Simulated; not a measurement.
# H2O (triplet): trial inputs and their diagnosis at distance H1–H2 along a hydrogen transfer = 0.877 Å

2 inputs are run for H2O (triplet) as typed; the log has to tell whether the result can be used and what must change.

Program: an electronic-structure code, Gaussian basis. Level of theory: the settings change from run to run. These are calculated values, not measurements.

### Step 1. What is computed

The geometry derives from fragments relaxed apart (PBE0/def2-TZVP) and kept rigid, so it is no stationary point. A hydrogen atom is moved between rigid fragments.

3 atoms, charge 0, spin multiplicity 3.

Atoms are counted from 1 here; the program's logs count them from 0.

Bond lengths: H2–O3 1.089 Å.

### Step 2. Try 1

in.yaml

```yaml
crystal:
  periodic: [false, false, false]
  atoms:
    - {symbol: H, position_ang: [0.000000, 0.000000, -0.947667]}
    - {symbol: H, position_ang: [0.000000, 0.000000, -0.070667]}
    - {symbol: O, position_ang: [0.000000, 0.000000, 1.018333]}
basis:
  gaussian: {orbitals: aug-cc-pVTZ}
magnetization: {spin_polarized: false, initial_magnetization: 2}
correlation: {method: fci, electrons: all, diis_vectors: 12}
```

Started as:

```sh
dft run in.yaml --threads 1 --pin off --events-out ev --progress --plain --max-ram 2393MiB
```

The log of the run:

```text
Error: "diis_vectors" apply only to coupled cluster; leave them out
```

Run time: 0.03 s. Hardware: 1 thread of Arm Neoverse V1, shared host.

What is wrong: The run was refused. It says: «"diis_vectors" apply only to coupled cluster». 

### Step 3. Try 2

in.yaml

```yaml
crystal:
  periodic: [false, false, false]
  atoms:
    - {symbol: H, position_ang: [0.000000, 0.000000, -0.947667]}
    - {symbol: H, position_ang: [0.000000, 0.000000, -0.070667]}
    - {symbol: O, position_ang: [0.000000, 0.000000, 1.018333]}
basis:
  gaussian: {orbitals: def2-mTZVP}
magnetization: {spin_polarized: false, initial_magnetization: 2}
correlation: {method: fic_mrcisd_q, electrons: outside_noble_gas, active_space: {window: {electrons: 2, orbitals: 200}}}
accuracy: high
```

Launched as before.

The log of the run:

```text
Functional definition: HF
  name "HF"
  cite "Fock, Z. Phys. 61, 126 (1930) doi:10.1007/BF01340294"
  parent pbe
  exchange = exact_x
  correlation = 0
487 factors; integrals over basis functions are off by at most 3.9e-9 eV
mean field evaluation 1: about -2063.9336 eV, gradient 1.0e1 eV
mean field evaluation 2: about -2063.9341 eV, gradient 1.0e1 eV
mean field evaluation 4: about -2064.4345 eV, gradient 2.2e0 eV
mean field evaluation 8: about -2064.4478 eV, gradient 6.5e-3 eV
mean field evaluation 16: about -2062.8818 eV, gradient 3.7e-2 eV
mean field evaluation 32: about -2062.9746 eV, gradient 9.9e-1 eV
mean field -2064.44781663 eV, -75.8670579282 hartree, gradient 4.1e-8 eV, S^2 2.000000; 6 other end points of the search recorded, 0 dependent functions left out
reference -2064.44781663 eV, -75.8670579282 hartree; 6, 4 occupied and 24, 26 virtual orbitals, 487 factors
Error: 2 electrons in 200 orbitals form no window around the highest filled level of the reference
```

It took 0.27 s on 1 thread of Arm Neoverse V1, shared host.

**Diagnosis.** The run stopped with an error. The active window can't be built from these electrons and orbitals. To mend it, choose counts that fit the spin, the electrons and the basis.

### Step 4. How the runs ended

| try | level | ended | cause | time |
| --- | --- | --- | --- | --- |
| 1 | FCI/aug-cc-pVTZ | refused | "diis_vectors" apply only to coupled cluster | 0.03 s |
| 2 | MRCISD+Q(2,200)/def2-mTZVP | stopped by an error | the active window can't be built from these electrons and orbitals | 0.27 s |

1 refused, 1 stopped by an error.
